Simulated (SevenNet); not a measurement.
## Rock-salt YN

All values below come from the machine-learned potential SevenNet-0 (trained on PBE and PBE+U data).

Cell (relaxed at this level):

```cif
data_NY
_chemical_formula_sum 'Y1 N1'
_space_group_name_H-M_alt 'P 1'
_space_group_IT_number 1
_cell_length_a 3.47920
_cell_length_b 3.47920
_cell_length_c 3.47920
_cell_angle_alpha 60.000
_cell_angle_beta 60.000
_cell_angle_gamma 60.000
loop_
_space_group_symop_operation_xyz
  'x, y, z'
loop_
_atom_site_label
_atom_site_type_symbol
_atom_site_fract_x
_atom_site_fract_y
_atom_site_fract_z
_atom_site_occupancy
Y1 Y 0.00000 0.00000 0.00000 1
N1 N 0.50000 0.50000 0.50000 1
```

```yaml
lattice_parameter_a: 4.920 Å
equilibrium_volume_per_atom: 14.89 Å³/atom
```

Measured, for comparison: lattice constant a 4.877 Å, equilibrium volume per atom 14.5 Å³/atom (temperature not stated, not corrected to a static lattice; as tabulated in Soto et al. (2007), arXiv:cond-mat/0703568). Computed (rounded) less measured: lattice constant a +0.9 %, equilibrium volume per atom +2.7 %.

A machine-learned potential is trained on density-functional data: it inherits that level's misses and adds fitting errors of its own.
